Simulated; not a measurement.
# BC (doublet): PBE, revPBE, r2SCAN, PBE0, B3LYP, wB97M-V, B2PLYP, RPA-PBE over vertical spin and charge gaps, cc-pVDZ, part 2 of 3

Gaussian basis; cc-pVDZ, all electrons in the functionals, frozen cores in the correlation of double hybrids and RPA. The steps go on from the part before.

## Step 16: B3LYP, charge 0, doublet

File in.yaml:

```yaml
crystal:
  periodic: [false, false, false]
  atoms:
    - {symbol: B, position_ang: [0.000000, 0.000000, 0.000000]}
    - {symbol: C, position_ang: [0.000000, 0.000000, 1.488912]}
basis:
  gaussian: {orbitals: cc-pVDZ}
magnetization: {spin_polarized: true, initial_magnetization: 1}
hamiltonian: {xc: {name: B3LYP}}
```

Command:

```sh
dft run in.yaml --threads 1 --pin off --events-out ev --progress --plain --max-ram 2393MiB
```

What it wrote, cut to the lines that bear on the results:

```text
Functional definition: B3LYP
  name "B3LYP"
  cite "Stephens, Devlin, Chabalowski & Frisch, J. Phys. Chem. 98, 11623 (1994) doi:10.1021/j100096a001"
  cite "Becke, Phys. Rev. A 38, 3098 (1988) doi:10.1103/PhysRevA.38.3098"
  cite "Lee, Yang & Parr, Phys. Rev. B 37, 785 (1988) doi:10.1103/PhysRevB.37.785"
  cite "Vosko, Wilk & Nusair, Can. J. Phys. 58, 1200 (1980) doi:10.1139/p80-159"
[...]
266 factors; integrals over basis functions are off by at most 1.4e-3 eV
[...]
mean field -1705.09858207 eV, -62.6612171338 hartree, gradient 5.0e-6 eV, S^2 1.759138; 8 other end points of the search recorded, 0 dependent functions left out
reference -1705.09874238 eV, -62.6612230249 hartree; 6, 5 occupied and 22, 23 virtual orbitals, 266 factors
Total energy: -1705.09874238 eV, -62.6612230249 hartree
```

It took 2 s on 1 thread of Intel Xeon at 2.60GHz, shared host.

From the report: ⟨S²⟩ of the determinant 1.759 (pure doublet: 0.75). The determinant of B3LYP (⟨S²⟩ 1.76) is far from a pure spin state, so its energy mixes those of several spin states; that is harmless only where they are near-degenerate.

## Step 17: B3LYP, charge 0, quartet

Edit in.yaml of step 16 so:

```diff
@@ -7,3 +7,3 @@
   gaussian: {orbitals: cc-pVDZ}
-magnetization: {spin_polarized: true, initial_magnetization: 1}
+magnetization: {spin_polarized: true, initial_magnetization: 3}
 hamiltonian: {xc: {name: B3LYP}}
```

The command is unchanged.

What it wrote, cut to the lines that bear on the results:

```text
Functional definition: B3LYP
  name "B3LYP"
  cite "Stephens, Devlin, Chabalowski & Frisch, J. Phys. Chem. 98, 11623 (1994) doi:10.1021/j100096a001"
  cite "Becke, Phys. Rev. A 38, 3098 (1988) doi:10.1103/PhysRevA.38.3098"
  cite "Lee, Yang & Parr, Phys. Rev. B 37, 785 (1988) doi:10.1103/PhysRevB.37.785"
  cite "Vosko, Wilk & Nusair, Can. J. Phys. 58, 1200 (1980) doi:10.1139/p80-159"
[...]
266 factors; integrals over basis functions are off by at most 1.4e-3 eV
[...]
mean field -1705.46716833 eV, -62.6747624291 hartree, gradient 6.1e-5 eV, S^2 3.753177; 1 other end points of the search recorded, 0 dependent functions left out
reference -1705.46732989 eV, -62.6747683663 hartree; 7, 4 occupied and 21, 24 virtual orbitals, 266 factors
Total energy: -1705.46732989 eV, -62.6747683663 hartree
```

It took 0.36 s on 1 thread of Intel Xeon at 2.60GHz, shared host.

From the report: ⟨S²⟩ of the determinant 3.753 (pure quartet: 3.75).

From charge 0, doublet: -8.5 kcal/mol.

## Step 18: B3LYP, charge 1, singlet

Edit in.yaml of step 17 so:

```diff
@@ -7,3 +7,4 @@
   gaussian: {orbitals: cc-pVDZ}
-magnetization: {spin_polarized: true, initial_magnetization: 3}
+total_charge: 1
+magnetization: {spin_polarized: true, initial_magnetization: 0}
 hamiltonian: {xc: {name: B3LYP}}
```

The command is unchanged.

What it wrote, cut to the lines that bear on the results:

```text
Functional definition: B3LYP
  name "B3LYP"
  cite "Stephens, Devlin, Chabalowski & Frisch, J. Phys. Chem. 98, 11623 (1994) doi:10.1021/j100096a001"
  cite "Becke, Phys. Rev. A 38, 3098 (1988) doi:10.1103/PhysRevA.38.3098"
  cite "Lee, Yang & Parr, Phys. Rev. B 37, 785 (1988) doi:10.1103/PhysRevB.37.785"
  cite "Vosko, Wilk & Nusair, Can. J. Phys. 58, 1200 (1980) doi:10.1139/p80-159"
[...]
266 factors; integrals over basis functions are off by at most 1.4e-3 eV
[...]
mean field -1694.35593087 eV, -62.2664319837 hartree, gradient 4.5e-6 eV, S^2 1.591615; 8 other end points of the search recorded, 0 dependent functions left out
reference -1694.35609300 eV, -62.2664379420 hartree; 5, 5 occupied and 23, 23 virtual orbitals, 266 factors
Total energy: -1694.35609300 eV, -62.2664379420 hartree
```

It took 1.6 s on 1 thread of Intel Xeon at 2.60GHz, shared host.

From the report: ⟨S²⟩ of the determinant 1.592 (pure singlet: 0.00). The determinant of B3LYP (⟨S²⟩ 1.59) is far from a pure spin state, so its energy mixes those of several spin states; that is harmless only where they are near-degenerate.

From charge 0, doublet: +247.7 kcal/mol.

## Step 19: B3LYP, charge 1, triplet

Edit in.yaml of step 18 so:

```diff
@@ -8,3 +8,3 @@
 total_charge: 1
-magnetization: {spin_polarized: true, initial_magnetization: 0}
+magnetization: {spin_polarized: true, initial_magnetization: 2}
 hamiltonian: {xc: {name: B3LYP}}
```

Launched as before.

What it wrote, cut to the lines that bear on the results:

```text
Functional definition: B3LYP
  name "B3LYP"
  cite "Stephens, Devlin, Chabalowski & Frisch, J. Phys. Chem. 98, 11623 (1994) doi:10.1021/j100096a001"
  cite "Becke, Phys. Rev. A 38, 3098 (1988) doi:10.1103/PhysRevA.38.3098"
  cite "Lee, Yang & Parr, Phys. Rev. B 37, 785 (1988) doi:10.1103/PhysRevB.37.785"
  cite "Vosko, Wilk & Nusair, Can. J. Phys. 58, 1200 (1980) doi:10.1139/p80-159"
[...]
266 factors; integrals over basis functions are off by at most 1.4e-3 eV
[...]
mean field -1694.80229258 eV, -62.2828354741 hartree, gradient 1.2e-5 eV, S^2 2.682185; 5 other end points of the search recorded, 0 dependent functions left out
reference -1694.80245533 eV, -62.2828414552 hartree; 6, 4 occupied and 22, 24 virtual orbitals, 266 factors
Total energy: -1694.80245533 eV, -62.2828414552 hartree
```

It took 1.3 s on 1 thread of Intel Xeon at 2.60GHz, shared host.

From the report: ⟨S²⟩ of the determinant 2.682 (pure triplet: 2.00). The determinant of B3LYP (⟨S²⟩ 2.68) is far from a pure spin state, so its energy mixes those of several spin states; that is harmless only where they are near-degenerate.

From charge 0, doublet: +237.4 kcal/mol.

## Step 20: wB97M-V, charge 0, doublet

File in.yaml:

```yaml
crystal:
  periodic: [false, false, false]
  atoms:
    - {symbol: B, position_ang: [0.000000, 0.000000, 0.000000]}
    - {symbol: C, position_ang: [0.000000, 0.000000, 1.488912]}
basis:
  gaussian: {orbitals: cc-pVDZ}
magnetization: {spin_polarized: true, initial_magnetization: 1}
hamiltonian: {xc: {name: wB97M-V}}
output: {forces: true, orbitals: {seedname: orbitals}}
```

Same command.

What it wrote:

```text
Functional definition: wB97M-V
  name "wB97M-V"
  cite "Mardirossian & Head-Gordon, J. Chem. Phys. 144, 214110 (2016) doi:10.1063/1.4952647"
  cite "Becke, J. Chem. Phys. 107, 8554 (1997) doi:10.1063/1.475007"
  cite "Vydrov & Van Voorhis, J. Chem. Phys. 133, 244103 (2010) doi:10.1063/1.3521275"
  # Of w^i u^j: cxij and so on, Table III.
  parameter omega = 0.3/bohr
  parameter cx = 0.15
  parameter cx01 = 1.007
  parameter cx10 = 0.259
  parameter css00 = 0.443
  parameter css04 = -1.437
  parameter css10 = -4.535
  parameter css20 = -3.390
  parameter css43 = 4.278
  parameter cos00 = 1.000
  parameter cos10 = 1.358
  parameter cos20 = 2.924
  parameter cos21 = -8.812
  parameter cos60 = -1.390
  parameter cos61 = 9.142
  parameter b = 6.0
  parameter c = 0.01
  gx(w, u) = 1 - cx + cx01*u + cx10*w
  gss(w, u) = css00 + css04*u^4 + css10*w + css20*w^2 + css43*w^4*u^3
  gos(w, u) = cos00 + cos10*w + (cos20 + cos21*u)*w^2 + (cos60 + cos61*u)*w^6
  exchange = spin_sum(e_x_unif_sr(omega)*gx(b97_w, b97_u_x)) + cx*exact_x_sr(omega) + exact_x_lr(omega)
  correlation = spin_sum(e_c_pw_mod_same_spin*gss(b97_w, b97_u_same))
      + integral(e_c_pw_mod_opposite_spin*gos(b97_w_opposite, b97_u_opposite)) + vv10(b, c)
266 factors; integrals over basis functions are off by at most 1.4e-3 eV
85 factors; integrals over basis functions are off by at most 3.1e-5 eV
mean field evaluation 1: about -1701.5305 eV, gradient 1.6e1 eV
mean field evaluation 2: about -1697.0172 eV, gradient 3.1e1 eV
mean field evaluation 4: about -1703.3775 eV, gradient 3.8e-1 eV
mean field evaluation 8: about -1703.3741 eV, gradient 1.7e-1 eV
mean field evaluation 16: about -1703.6820 eV, gradient 1.2e-5 eV
mean field evaluation 32: about -1704.1271 eV, gradient 2.9e-4 eV
mean field evaluation 64: about -1703.9582 eV, gradient 1.9e-3 eV
mean field -1704.12707445 eV, -62.6255148874 hartree, gradient 3.9e-6 eV, S^2 1.755984; 6 other end points of the search recorded, 0 dependent functions left out
the calculation of the forces begins
reference -1704.12709993 eV, -62.6255158237 hartree; 6, 5 occupied and 22, 23 virtual orbitals, 266 factors
Total energy: -1704.12709993 eV, -62.6255158237 hartree
Atom 0 at     0.000000     0.000000     0.000000 Å, force    -0.000000    -0.000000    -0.172110 eV/Å
Atom 1 at     0.000000     0.000000     1.488912 Å, force     0.000000     0.000000     0.172110 eV/Å
Dipole moment:    -0.000000    -0.000000    -0.297534 e Å
```

Wall time 4.7 s (1 thread of Intel Xeon at 2.60GHz, shared host).

From the report: ⟨S²⟩ of the determinant 1.756 (pure doublet: 0.75). The determinant of wB97M-V (⟨S²⟩ 1.76) is far from a pure spin state, so its energy mixes those of several spin states; that is harmless only where they are near-degenerate.

## Step 21: wB97M-V, charge 0, quartet

Edit in.yaml of step 20 so:

```diff
@@ -7,3 +7,3 @@
   gaussian: {orbitals: cc-pVDZ}
-magnetization: {spin_polarized: true, initial_magnetization: 1}
+magnetization: {spin_polarized: true, initial_magnetization: 3}
 hamiltonian: {xc: {name: wB97M-V}}
```

Launched as before.

What it wrote:

```text
Functional definition: wB97M-V
  name "wB97M-V"
  cite "Mardirossian & Head-Gordon, J. Chem. Phys. 144, 214110 (2016) doi:10.1063/1.4952647"
  cite "Becke, J. Chem. Phys. 107, 8554 (1997) doi:10.1063/1.475007"
  cite "Vydrov & Van Voorhis, J. Chem. Phys. 133, 244103 (2010) doi:10.1063/1.3521275"
  # Of w^i u^j: cxij and so on, Table III.
  parameter omega = 0.3/bohr
  parameter cx = 0.15
  parameter cx01 = 1.007
  parameter cx10 = 0.259
  parameter css00 = 0.443
  parameter css04 = -1.437
  parameter css10 = -4.535
  parameter css20 = -3.390
  parameter css43 = 4.278
  parameter cos00 = 1.000
  parameter cos10 = 1.358
  parameter cos20 = 2.924
  parameter cos21 = -8.812
  parameter cos60 = -1.390
  parameter cos61 = 9.142
  parameter b = 6.0
  parameter c = 0.01
  gx(w, u) = 1 - cx + cx01*u + cx10*w
  gss(w, u) = css00 + css04*u^4 + css10*w + css20*w^2 + css43*w^4*u^3
  gos(w, u) = cos00 + cos10*w + (cos20 + cos21*u)*w^2 + (cos60 + cos61*u)*w^6
  exchange = spin_sum(e_x_unif_sr(omega)*gx(b97_w, b97_u_x)) + cx*exact_x_sr(omega) + exact_x_lr(omega)
  correlation = spin_sum(e_c_pw_mod_same_spin*gss(b97_w, b97_u_same))
      + integral(e_c_pw_mod_opposite_spin*gos(b97_w_opposite, b97_u_opposite)) + vv10(b, c)
266 factors; integrals over basis functions are off by at most 1.4e-3 eV
85 factors; integrals over basis functions are off by at most 3.1e-5 eV
mean field evaluation 1: about -1704.0401 eV, gradient 1.0e1 eV
mean field evaluation 2: about -1704.1095 eV, gradient 1.0e1 eV
mean field evaluation 4: about -1704.7696 eV, gradient 3.4e-1 eV
mean field evaluation 8: about -1704.7848 eV, gradient 3.0e-2 eV
mean field evaluation 16: about -1704.7849 eV, gradient 2.4e-5 eV
mean field -1704.78490105 eV, -62.6496895687 hartree, gradient 2.4e-5 eV, S^2 3.752741; 2 other end points of the search recorded, 0 dependent functions left out
the calculation of the forces begins
reference -1704.78492622 eV, -62.6496904938 hartree; 7, 4 occupied and 21, 24 virtual orbitals, 266 factors
Total energy: -1704.78492622 eV, -62.6496904938 hartree
Atom 0 at     0.000000     0.000000     0.000000 Å, force    -0.000000    -0.000000    -0.143751 eV/Å
Atom 1 at     0.000000     0.000000     1.488912 Å, force     0.000000     0.000000     0.143751 eV/Å
Dipole moment:    -0.000000    -0.000000    -0.229751 e Å
```

It took 1.4 s on 1 thread of Intel Xeon at 2.60GHz, shared host.

From the report: ⟨S²⟩ of the determinant 3.753 (pure quartet: 3.75).

From charge 0, doublet: -15.2 kcal/mol.

## Step 22: wB97M-V, charge 1, singlet

Edit in.yaml of step 21 so:

```diff
@@ -7,3 +7,4 @@
   gaussian: {orbitals: cc-pVDZ}
-magnetization: {spin_polarized: true, initial_magnetization: 3}
+total_charge: 1
+magnetization: {spin_polarized: true, initial_magnetization: 0}
 hamiltonian: {xc: {name: wB97M-V}}
```

The command is unchanged.

What it wrote:

```text
Functional definition: wB97M-V
  name "wB97M-V"
  cite "Mardirossian & Head-Gordon, J. Chem. Phys. 144, 214110 (2016) doi:10.1063/1.4952647"
  cite "Becke, J. Chem. Phys. 107, 8554 (1997) doi:10.1063/1.475007"
  cite "Vydrov & Van Voorhis, J. Chem. Phys. 133, 244103 (2010) doi:10.1063/1.3521275"
  # Of w^i u^j: cxij and so on, Table III.
  parameter omega = 0.3/bohr
  parameter cx = 0.15
  parameter cx01 = 1.007
  parameter cx10 = 0.259
  parameter css00 = 0.443
  parameter css04 = -1.437
  parameter css10 = -4.535
  parameter css20 = -3.390
  parameter css43 = 4.278
  parameter cos00 = 1.000
  parameter cos10 = 1.358
  parameter cos20 = 2.924
  parameter cos21 = -8.812
  parameter cos60 = -1.390
  parameter cos61 = 9.142
  parameter b = 6.0
  parameter c = 0.01
  gx(w, u) = 1 - cx + cx01*u + cx10*w
  gss(w, u) = css00 + css04*u^4 + css10*w + css20*w^2 + css43*w^4*u^3
  gos(w, u) = cos00 + cos10*w + (cos20 + cos21*u)*w^2 + (cos60 + cos61*u)*w^6
  exchange = spin_sum(e_x_unif_sr(omega)*gx(b97_w, b97_u_x)) + cx*exact_x_sr(omega) + exact_x_lr(omega)
  correlation = spin_sum(e_c_pw_mod_same_spin*gss(b97_w, b97_u_same))
      + integral(e_c_pw_mod_opposite_spin*gos(b97_w_opposite, b97_u_opposite)) + vv10(b, c)
266 factors; integrals over basis functions are off by at most 1.4e-3 eV
85 factors; integrals over basis functions are off by at most 3.1e-5 eV
mean field evaluation 1: about -1687.8985 eV, gradient 2.5e1 eV
mean field evaluation 2: about -1677.6594 eV, gradient 4.6e1 eV
mean field evaluation 4: about -1692.5422 eV, gradient 6.8e-1 eV
mean field evaluation 8: about -1692.5459 eV, gradient 4.5e-2 eV
mean field evaluation 16: about -1692.6379 eV, gradient 7.9e-1 eV
mean field evaluation 32: about -1693.3692 eV, gradient 5.2e-2 eV
mean field evaluation 64: about -1692.7312 eV, gradient 3.2e-2 eV
mean field evaluation 96: about -1693.3579 eV, gradient 4.8e-1 eV
mean field -1693.36990331 eV, -62.2301961394 hartree, gradient 6.0e-6 eV, S^2 1.542156; 14 other end points of the search recorded, 0 dependent functions left out
the calculation of the forces begins
reference -1693.36992965 eV, -62.2301971073 hartree; 5, 5 occupied and 23, 23 virtual orbitals, 266 factors
Total energy: -1693.36992965 eV, -62.2301971073 hartree
Atom 0 at     0.000000     0.000000     0.000000 Å, force     0.000000     0.000000    -0.711635 eV/Å
Atom 1 at     0.000000     0.000000     1.488912 Å, force    -0.000000    -0.000000     0.711635 eV/Å
Dipole moment:     0.070432    -0.070457    -0.401380 e Å
```

Wall time 5.5 s (1 thread of Intel Xeon at 2.60GHz, shared host).

From the report: ⟨S²⟩ of the determinant 1.542 (pure singlet: 0.00). The determinant of wB97M-V (⟨S²⟩ 1.54) is far from a pure spin state, so its energy mixes those of several spin states; that is harmless only where they are near-degenerate.

From charge 0, doublet: +248.1 kcal/mol.

## Step 23: wB97M-V, charge 1, triplet

Edit in.yaml of step 22 so:

```diff
@@ -8,4 +8,4 @@
 total_charge: 1
-magnetization: {spin_polarized: true, initial_magnetization: 0}
+magnetization: {spin_polarized: true, initial_magnetization: 2}
 hamiltonian: {xc: {name: wB97M-V}}
-output: {forces: true, orbitals: {seedname: orbitals}}
+output: {orbitals: {seedname: orbitals}}
```

Same command.

What it wrote, cut to the lines that bear on the results:

```text
Functional definition: wB97M-V
  name "wB97M-V"
  cite "Mardirossian & Head-Gordon, J. Chem. Phys. 144, 214110 (2016) doi:10.1063/1.4952647"
  cite "Becke, J. Chem. Phys. 107, 8554 (1997) doi:10.1063/1.475007"
  cite "Vydrov & Van Voorhis, J. Chem. Phys. 133, 244103 (2010) doi:10.1063/1.3521275"
  # Of w^i u^j: cxij and so on, Table III.
[...]
  gx(w, u) = 1 - cx + cx01*u + cx10*w
[...]
266 factors; integrals over basis functions are off by at most 1.4e-3 eV
85 factors; integrals over basis functions are off by at most 3.1e-5 eV
[...]
mean field -1694.14153985 eV, -62.2585532591 hartree, gradient 4.8e-5 eV, S^2 2.693529; 2 other end points of the search recorded, 0 dependent functions left out
reference -1694.14156589 eV, -62.2585542161 hartree; 6, 4 occupied and 22, 24 virtual orbitals, 266 factors
Total energy: -1694.14156589 eV, -62.2585542161 hartree
```

It took 2 s on 1 thread of Intel Xeon at 2.60GHz, shared host.

From the report: ⟨S²⟩ of the determinant 2.694 (pure triplet: 2.00). The determinant of wB97M-V (⟨S²⟩ 2.69) is far from a pure spin state, so its energy mixes those of several spin states; that is harmless only where they are near-degenerate.

From charge 0, doublet: +230.3 kcal/mol.

## Step 24: B2PLYP, charge 0, doublet

File in.yaml:

```yaml
crystal:
  periodic: [false, false, false]
  atoms:
    - {symbol: B, position_ang: [0.000000, 0.000000, 0.000000]}
    - {symbol: C, position_ang: [0.000000, 0.000000, 1.488912]}
basis:
  gaussian: {orbitals: cc-pVDZ}
magnetization: {spin_polarized: true, initial_magnetization: 1}
hamiltonian: {xc: {name: B2PLYP}}
correlation: {electrons: outside_noble_gas}
```

The command is unchanged.

What it wrote, cut to the lines that bear on the results:

```text
Functional definition: B2PLYP
  name "B2PLYP"
  cite "Grimme, J. Chem. Phys. 124, 034108 (2006) doi:10.1063/1.2148954"
  cite "Becke, Phys. Rev. A 38, 3098 (1988) doi:10.1103/PhysRevA.38.3098"
  cite "Lee, Yang & Parr, Phys. Rev. B 37, 785 (1988) doi:10.1103/PhysRevB.37.785"
[...]
266 factors; integrals over basis functions are off by at most 1.4e-3 eV
[...]
mean field -1701.81191144 eV, -62.5404342160 hartree, gradient 2.8e-6 eV, S^2 1.801715; 9 other end points of the search recorded, 0 dependent functions left out
2 core orbitals not correlated: weight in the atoms' cores, before any rotation towards them, 1.000 or more for the frozen orbitals, at most 0.000 for the correlated occupied ones
reference -1701.81201250 eV, -62.5404379297 hartree; 4, 3 occupied and 22, 23 virtual orbitals, 266 factors
second order -4.44560040 eV of doubles, -0.00000000 eV of singles
Total energy: -1703.01232461 eV, -62.5845485860 hartree
```

Run time: 2.4 s. Hardware: 1 thread of Intel Xeon at 2.60GHz, shared host.

From the report: ⟨S²⟩ of the determinant 1.802 (pure doublet: 0.75). The determinant of B2PLYP (⟨S²⟩ 1.80) is far from a pure spin state, so its energy mixes those of several spin states; that is harmless only where they are near-degenerate.

## Step 25: B2PLYP, charge 0, quartet

Edit in.yaml of step 24 so:

```diff
@@ -7,3 +7,3 @@
   gaussian: {orbitals: cc-pVDZ}
-magnetization: {spin_polarized: true, initial_magnetization: 1}
+magnetization: {spin_polarized: true, initial_magnetization: 3}
 hamiltonian: {xc: {name: B2PLYP}}
```

Same command.

What it wrote, cut to the lines that bear on the results:

```text
Functional definition: B2PLYP
  name "B2PLYP"
  cite "Grimme, J. Chem. Phys. 124, 034108 (2006) doi:10.1063/1.2148954"
  cite "Becke, Phys. Rev. A 38, 3098 (1988) doi:10.1103/PhysRevA.38.3098"
  cite "Lee, Yang & Parr, Phys. Rev. B 37, 785 (1988) doi:10.1103/PhysRevB.37.785"
[...]
266 factors; integrals over basis functions are off by at most 1.4e-3 eV
[...]
mean field -1702.19775025 eV, -62.5546135305 hartree, gradient 7.3e-6 eV, S^2 3.755050; 4 other end points of the search recorded, 0 dependent functions left out
2 core orbitals not correlated: weight in the atoms' cores, before any rotation towards them, 1.000 or more for the frozen orbitals, at most 0.000 for the correlated occupied ones
reference -1702.19785253 eV, -62.5546172894 hartree; 5, 2 occupied and 21, 24 virtual orbitals, 266 factors
second order -4.91075116 eV of doubles, -0.00000000 eV of singles
Total energy: -1703.52375534 eV, -62.6033433190 hartree
```

Wall time 0.57 s (1 thread of Intel Xeon at 2.60GHz, shared host).

From the report: ⟨S²⟩ of the determinant 3.755 (pure quartet: 3.75).

From charge 0, doublet: -11.8 kcal/mol.

## Step 26: B2PLYP, charge 1, singlet

Edit in.yaml of step 25 so:

```diff
@@ -7,3 +7,4 @@
   gaussian: {orbitals: cc-pVDZ}
-magnetization: {spin_polarized: true, initial_magnetization: 3}
+total_charge: 1
+magnetization: {spin_polarized: true, initial_magnetization: 0}
 hamiltonian: {xc: {name: B2PLYP}}
```

Same command.

What it wrote, cut to the lines that bear on the results:

```text
Functional definition: B2PLYP
  name "B2PLYP"
  cite "Grimme, J. Chem. Phys. 124, 034108 (2006) doi:10.1063/1.2148954"
  cite "Becke, Phys. Rev. A 38, 3098 (1988) doi:10.1103/PhysRevA.38.3098"
  cite "Lee, Yang & Parr, Phys. Rev. B 37, 785 (1988) doi:10.1103/PhysRevB.37.785"
[...]
266 factors; integrals over basis functions are off by at most 1.4e-3 eV
[...]
mean field -1691.54495759 eV, -62.1631306212 hartree, gradient 2.7e-6 eV, S^2 1.730165; 15 other end points of the search recorded, 0 dependent functions left out
2 core orbitals not correlated: weight in the atoms' cores, before any rotation towards them, 1.000 or more for the frozen orbitals, at most 0.000 for the correlated occupied ones
reference -1691.54506204 eV, -62.1631344595 hartree; 3, 3 occupied and 23, 23 virtual orbitals, 266 factors
second order -3.24018760 eV of doubles, -0.00000000 eV of singles
Total energy: -1692.41991269 eV, -62.1952846280 hartree
```

Wall time 2.7 s (1 thread of Intel Xeon at 2.60GHz, shared host).

From the report: ⟨S²⟩ of the determinant 1.730 (pure singlet: 0.00). The determinant of B2PLYP (⟨S²⟩ 1.73) is far from a pure spin state, so its energy mixes those of several spin states; that is harmless only where they are near-degenerate.

From charge 0, doublet: +244.3 kcal/mol.

(Part 2 of 3 ends here.)
